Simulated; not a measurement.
In DFT-LDA with PAW potentials, SnS in the orthorhombic phase (Pnma; Sn on 4c, S on 4c) relaxes to a = 10.987 Å, b = 3.952 Å, c = 4.187 Å. Its formation energy from the elements is -0.50 eV/atom, with no fitted shifts.

The Kohn–Sham gap is 0.51 eV (indirect). The electron mass is 0.072, 0.17, 3.1 mₑ (principal values). The hole mass is 0.13, 0.13, 1.6 mₑ (principal values).

An equation-of-state fit gives a bulk modulus of 42.4 GPa. The elastic constants imply a Debye temperature near 258 K. Without the LO–TO term the highest mode at Γ lies at 276 cm^-1.

Measured, for comparison: gap (eV) 1.08 [compiled measured gap; temperature not stated; as given in Manish Kothakonda, Aaron D. Kaplan, Eric B. Isaacs et al., ACS Materials Au (2022), arXiv:2208.02841] against 0.51 (no spin–orbit coupling). The calculation is for a static lattice.

The LDA relaxation kept the symmetry of its start. A crystal of weakly bound layers computed without a dispersion correction: the cell and the soft elastic constants depend strongly on that. The references are the lowest solids computed at this level, not always the standard phases. Spin–orbit coupling is left out wherever it is not named.

Potentials: the earlier of the program's two PAW sets. The files were generated under PBE; for other functionals the program regenerates the frozen cores, and for LDA and PBEsol the local potential too.
